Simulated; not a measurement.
# BH3 (singlet): one geometry, many settings at scale of all distances = 1.493

What do other methods and options give for BH3 (singlet) at this geometry, and how long do they take?

Method: the settings change from run to run; program: unnamed code, Gaussian basis.

14 further runs of the same task are left out: 4 for a known fault of the program, 8 that didn't finish, 2 set aside as unsound or not needed.

## (1) The system

The geometry derives from a PBE0/def2-TZVP stationary point (not a proven minimum). All distances are scaled together.

4 atoms, charge 0, spin multiplicity 1.

Atoms are counted from 1 here; the program's logs count them from 0.

No contacts short enough for the rule that draws bonds.

Coordinates:

```xyz
4
BH3
B     0.00000    0.00000    0.00000
H     1.78171    0.02173   -0.00038
H    -0.90968    1.53214   -0.00424
H    -0.87204   -1.55387    0.00462
```

## (2) CCSD(T) on RHF/cc-pVDZ

in.yaml

```yaml
crystal:
  periodic: [false, false, false]
  atoms:
    - {symbol: B, position_ang: [0.000000, 0.000000, 0.000000]}
    - {symbol: H, position_ang: [1.781712, 0.021731, -0.000385]}
    - {symbol: H, position_ang: [-0.909677, 1.532135, -0.004236]}
    - {symbol: H, position_ang: [-0.872035, -1.553867, 0.004621]}
basis:
  gaussian: {orbitals: cc-pVDZ}
magnetization: {spin_polarized: false}
correlation: {method: ccsd_t, electrons: valence}
```

Run with:

```bash
$ dft run in.yaml --threads 1 --pin off --events-out ev --progress --plain --max-ram 2393MiB
```

Log:

```text
Functional definition: HF
  name "HF"
  cite "Fock, Z. Phys. 61, 126 (1930) doi:10.1007/BF01340294"
  parent pbe
  exchange = exact_x
  correlation = 0
268 factors; integrals over basis functions are off by at most 1.7e-3 eV
mean field evaluation 1: about -711.3125 eV, gradient 9.8e0 eV
mean field evaluation 2: about -711.3122 eV, gradient 9.8e0 eV
mean field evaluation 4: about -712.0389 eV, gradient 1.3e0 eV
mean field evaluation 8: about -712.0569 eV, gradient 1.4e-4 eV
mean field evaluation 16: about -712.0569 eV, gradient 1.1e-6 eV
mean field -712.05687608 eV, -26.1676075464 hartree, gradient 1.1e-6 eV, S^2 0.000000; 0 other end points of the search recorded, 0 dependent functions left out
1 core orbitals not correlated: weight in the atoms' cores, before any rotation towards them, 1.000 or more for the frozen orbitals, at most 0.000 for the correlated occupied ones
reference -712.05687608 eV, -26.1676075464 hartree; 3, 3 occupied and 25, 25 virtual orbitals, 268 factors
second order -2.90965677 eV of doubles, -0.00000000 eV of singles
cycle   1  -3.50450837 eV  change   -5.9e-1 eV  update   8.1e-2
cycle   2  -3.86269521 eV  change   -3.6e-1 eV  update   3.7e-2
cycle   3  -3.88960552 eV  change   -2.7e-2 eV  update   6.7e-3
cycle   4  -3.89078407 eV  change   -1.2e-3 eV  update   1.5e-3
cycle   5  -3.89055742 eV  change    2.3e-4 eV  update   5.1e-4
cycle   6  -3.89048482 eV  change    7.3e-5 eV  update   2.5e-4
cycle   7  -3.89048502 eV  change   -1.9e-7 eV  update   9.5e-5
cycle   8  -3.89050975 eV  change   -2.5e-5 eV  update   2.0e-5
cycle   9  -3.89049496 eV  change    1.5e-5 eV  update   4.2e-6
cycle  10  -3.89049815 eV  change   -3.2e-6 eV  update   1.1e-6
perturbative correction -0.12311098 eV, -0.0045242451 hartree
Total energy: -716.07048521 eV, -26.3151049614 hartree
```

Run time: 0.18 s. Hardware: 1 thread of Arm Neoverse V2, shared host.

From the report: correlation -4.0136 eV; T1 0.017; largest double amplitude 0.10.

## (3) MP2 on RHF/def2-TZVP

Edit in.yaml of step 2 so:

```diff
@@ -8,4 +8,5 @@
 basis:
-  gaussian: {orbitals: cc-pVDZ}
+  gaussian: {orbitals: def2-TZVP}
 magnetization: {spin_polarized: false}
-correlation: {method: ccsd_t, electrons: valence}
+hamiltonian: {pseudopotentials: {relativity: scalar}}
+correlation: {method: mp2, electrons: all}
```

The command is unchanged.

Log:

```text
Functional definition: HF
  name "HF"
  cite "Fock, Z. Phys. 61, 126 (1930) doi:10.1007/BF01340294"
  parent pbe
  exchange = exact_x
  correlation = 0
355 factors; integrals over basis functions are off by at most 4.2e-4 eV
mean field evaluation 1: about -711.5881 eV, gradient 9.6e0 eV
mean field evaluation 2: about -711.5870 eV, gradient 9.6e0 eV
mean field evaluation 4: about -712.3422 eV, gradient 1.3e0 eV
mean field evaluation 8: about -712.3602 eV, gradient 4.2e-4 eV
mean field -712.36018858 eV, -26.1787540751 hartree, gradient 1.7e-6 eV, S^2 0.000000; 0 other end points of the search recorded, 0 dependent functions left out
reference -712.36018858 eV, -26.1787540751 hartree; 4, 4 occupied and 45, 45 virtual orbitals, 355 factors
second order -3.61341137 eV of doubles, -0.00000000 eV of singles
Total energy: -715.97359994 eV, -26.3115444936 hartree
Relativity: scalar
```

It took 0.12 s on 1 thread of Arm Neoverse V2, shared host.

## (4) CCSD(T) on UHF/6-31++G**

Edit in.yaml of step 3 so:

```diff
@@ -8,5 +8,4 @@
 basis:
-  gaussian: {orbitals: def2-TZVP}
-magnetization: {spin_polarized: false}
-hamiltonian: {pseudopotentials: {relativity: scalar}}
-correlation: {method: mp2, electrons: all}
+  gaussian: {orbitals: "6-31++G**"}
+magnetization: {spin_polarized: true, initial_magnetization: 0}
+correlation: {method: ccsd_t, electrons: outside_noble_gas}
```

Same command.

Log, cut to the lines that bear on the results:

```text
Functional definition: HF
  name "HF"
  cite "Fock, Z. Phys. 61, 126 (1930) doi:10.1007/BF01340294"
  parent pbe
[...]
337 factors; integrals over basis functions are off by at most 6.3e-4 eV
[...]
mean field -711.92323228 eV, -26.1626962274 hartree, gradient 1.6e-6 eV, S^2 0.000000; 6 other end points of the search recorded, 0 dependent functions left out
determinant -711.92323228 eV, -26.1626962274 hartree, with singles and doubles -715.65207321 eV, -26.2997286041 hartree
determinant -709.38555591 eV, -26.0694383409 hartree, with singles and doubles -711.94006993 eV, -26.1633149995 hartree
1 core orbitals not correlated: weight in the atoms' cores, before any rotation towards them, 1.000 or more for the frozen orbitals, at most 0.000 for the correlated occupied ones
reference -711.92323228 eV, -26.1626962274 hartree; 3, 3 occupied and 33, 33 virtual orbitals, 337 factors
second order -2.76324370 eV of doubles, -0.00000000 eV of singles
cycle   1  -3.65513065 eV  change   -1.3e-1 eV  update   2.0e-2
[...]
cycle   8  -3.66884648 eV  change    6.8e-7 eV  update   4.6e-6
perturbative correction -0.12881091 eV, -0.0047337138 hartree
Total energy: -715.72088968 eV, -26.3022575626 hartree
```

Run time: 0.54 s. Hardware: 1 thread of Arm Neoverse V2, shared host.

From the report: ⟨S²⟩ of the determinant 0.000 (pure singlet: 0.00); correlation -3.7977 eV; T1 0.017; largest double amplitude 0.07.

## (5) CASCI(4,2)/cc-pVDZ

Edit in.yaml of step 4 so:

```diff
@@ -8,4 +8,3 @@
 basis:
-  gaussian: {orbitals: "6-31++G**"}
-magnetization: {spin_polarized: true, initial_magnetization: 0}
-correlation: {method: ccsd_t, electrons: outside_noble_gas}
+  gaussian: {orbitals: cc-pVDZ}
+correlation: {active_space: {window: {electrons: 4, orbitals: 2}, fixed_orbitals: true}}
```

The command is unchanged.

Log:

```text
Functional definition: HF
  name "HF"
  cite "Fock, Z. Phys. 61, 126 (1930) doi:10.1007/BF01340294"
  parent pbe
  exchange = exact_x
  correlation = 0
268 factors; integrals over basis functions are off by at most 1.7e-3 eV
mean field evaluation 1: about -711.3125 eV, gradient 9.8e0 eV
mean field evaluation 2: about -711.3122 eV, gradient 9.8e0 eV
mean field evaluation 4: about -712.0389 eV, gradient 1.3e0 eV
mean field evaluation 8: about -712.0569 eV, gradient 1.4e-4 eV
mean field -712.05687608 eV, -26.1676075464 hartree, gradient 1.1e-6 eV, S^2 0.000000; 0 other end points of the search recorded, 0 dependent functions left out
reference -712.05687608 eV, -26.1676075464 hartree; 4, 4 occupied and 25, 25 virtual orbitals, 268 factors
state -712.05687608 eV, -26.1676075464 hartree
Total energy: -712.05687608 eV, -26.1676075464 hartree
```

It took 0.06 s on 1 thread of Arm Neoverse V2, shared host.

From the report: 1 determinant; active occupations 2.00, 2.00. With so small a space the active step adds no correlation: the energy is the mean field's.

## (6) MP2 on UHF/def2-SVP

Edit in.yaml of step 5 so:

```diff
@@ -8,3 +8,4 @@
 basis:
-  gaussian: {orbitals: cc-pVDZ}
-correlation: {active_space: {window: {electrons: 4, orbitals: 2}, fixed_orbitals: true}}
+  gaussian: {orbitals: def2-SVP}
+magnetization: {spin_polarized: true, initial_magnetization: 0}
+correlation: {method: mp2, electrons: valence}
```

Same command.

Log:

```text
Functional definition: HF
  name "HF"
  cite "Fock, Z. Phys. 61, 126 (1930) doi:10.1007/BF01340294"
  parent pbe
  exchange = exact_x
  correlation = 0
309 factors; integrals over basis functions are off by at most 1.7e-3 eV
mean field evaluation 1: about -710.7039 eV, gradient 6.9e0 eV
mean field evaluation 2: about -710.7032 eV, gradient 6.9e0 eV
mean field evaluation 4: about -711.4206 eV, gradient 9.1e-1 eV
mean field evaluation 8: about -711.4382 eV, gradient 1.2e-4 eV
mean field evaluation 16: about -711.4380 eV, gradient 2.9e-2 eV
mean field -711.43823608 eV, -26.1448729457 hartree, gradient 1.5e-6 eV, S^2 0.000000; 4 other end points of the search recorded, 0 dependent functions left out
1 core orbitals not correlated: weight in the atoms' cores, before any rotation towards them, 1.000 or more for the frozen orbitals, at most 0.000 for the correlated occupied ones
reference -711.43823608 eV, -26.1448729457 hartree; 3, 3 occupied and 25, 25 virtual orbitals, 309 factors
second order -2.84594584 eV of doubles, -0.00000000 eV of singles
Total energy: -714.28418192 eV, -26.2494595262 hartree
```

It took 0.12 s on 1 thread of Arm Neoverse V2, shared host.

From the report: ⟨S²⟩ of the determinant 0.000 (pure singlet: 0.00).

## (7) CCSDT(Q) on UHF/6-31G*

Edit in.yaml of step 6 so:

```diff
@@ -8,4 +8,5 @@
 basis:
-  gaussian: {orbitals: def2-SVP}
+  gaussian: {orbitals: "6-31G*"}
 magnetization: {spin_polarized: true, initial_magnetization: 0}
-correlation: {method: mp2, electrons: valence}
+correlation: {method: ccsdt_q, electrons: valence}
+output: {forces: true}
```

Launched as before.

Log, cut to the lines that bear on the results:

```text
Functional definition: HF
  name "HF"
  cite "Fock, Z. Phys. 61, 126 (1930) doi:10.1007/BF01340294"
  parent pbe
[...]
397 factors; integrals over basis functions are off by at most 3.1e-8 eV
[...]
mean field -711.75946893 eV, -26.1566780353 hartree, gradient 3.0e-10 eV, S^2 0.016768; 11 other end points of the search recorded, 0 dependent functions left out
determinant -711.75946893 eV, -26.1566780353 hartree, with singles and doubles -715.18755201 eV, -26.2826577650 hartree
determinant -709.21253389 eV, -26.0630798990 hartree, with singles and doubles -711.56124548 eV, -26.1493934579 hartree
determinant -711.75933378 eV, -26.1566730688 hartree, with singles and doubles -715.18731107 eV, -26.2826489104 hartree
determinant -711.75946893 eV, -26.1566780353 hartree, with singles and doubles -715.18646654 eV, -26.2826178744 hartree
[...]
1 core orbitals not correlated: weight in the atoms' cores, before any rotation towards them, 1.000 or more for the frozen orbitals, at most 0.000 for the correlated occupied ones
reference -711.75933378 eV, -26.1566730688 hartree; 3, 3 occupied and 17, 17 virtual orbitals, 397 factors
second order -2.43791718 eV of doubles, -0.00000000 eV of singles
cycle   1  -2.98446232 eV  change   -5.5e-1 eV  update   9.5e-2
[...]
cycle  13  -3.58952280 eV  change    4.8e-7 eV  update   3.8e-7
perturbative correction -0.00202347 eV, -0.0000743613 hartree
[...]
Total energy: -715.35088006 eV, -26.2886599599 hartree
Atom 0 at     0.000000     0.000000     0.000000 Å, force    -0.000002    -0.000000     0.000000 eV/Å
Atom 1 at     1.781712     0.021731    -0.000385 Å, force    -3.602530    -0.043940     0.000778 eV/Å
Atom 2 at    -0.909677     1.532135    -0.004236 Å, force     1.839321    -3.097899     0.008565 eV/Å
Atom 3 at    -0.872035    -1.553867     0.004621 Å, force     1.763211     3.141839    -0.009343 eV/Å
Dipole moment:    -0.000000    -0.000000     0.000000 e Å
```

Run time: 6 s. Hardware: 1 thread of Arm Neoverse V2, shared host.

From the report: ⟨S²⟩ of the determinant 0.000 (pure singlet: 0.00); correlation -3.5915 eV; T1 0.017; largest double amplitude 0.12.

## (8) The runs in one table

Where basis and cores are those of an earlier FCI/cc-pVDZ run (-716.1150 eV), and the state is the same kind, the miss against it is given.

```csv
level,correlated,functions,energy (eV),from FCI (meV),time
CCSD(T) on RHF/cc-pVDZ,valence,29,-716.0705,44.6,0.18 s
MP2 on RHF/def2-TZVP (relativity set),all,49,-715.9736,,0.12 s
CCSD(T) on UHF/6-31++G**,outside noble gas,37,-715.7209,,0.54 s
"CASCI(4,2)/cc-pVDZ",,29,-712.0569,4058.2,0.06 s
MP2 on UHF/def2-SVP,valence,29,-714.2842,,0.12 s
CCSDT(Q) on UHF/6-31G*,valence,21,-715.3509,,6 s
```

## (9) Results

| quantity | value |
| --- | --- |
| runs | 6 |
| quickest | CASCI(4,2)/cc-pVDZ, 0.06 s |
| slowest | CCSDT(Q) on UHF/6-31G*, 6 s |

What this shows: Total energies in different bases, with other cores or another treatment of relativity can't be set against each other. CCSDT(Q) on UHF/6-31G* took 100 times as long as CASCI(4,2)/cc-pVDZ; the jobs differ in more than the method. Hartree-Fock, CASSCF and CASCI lack dynamic correlation by design.
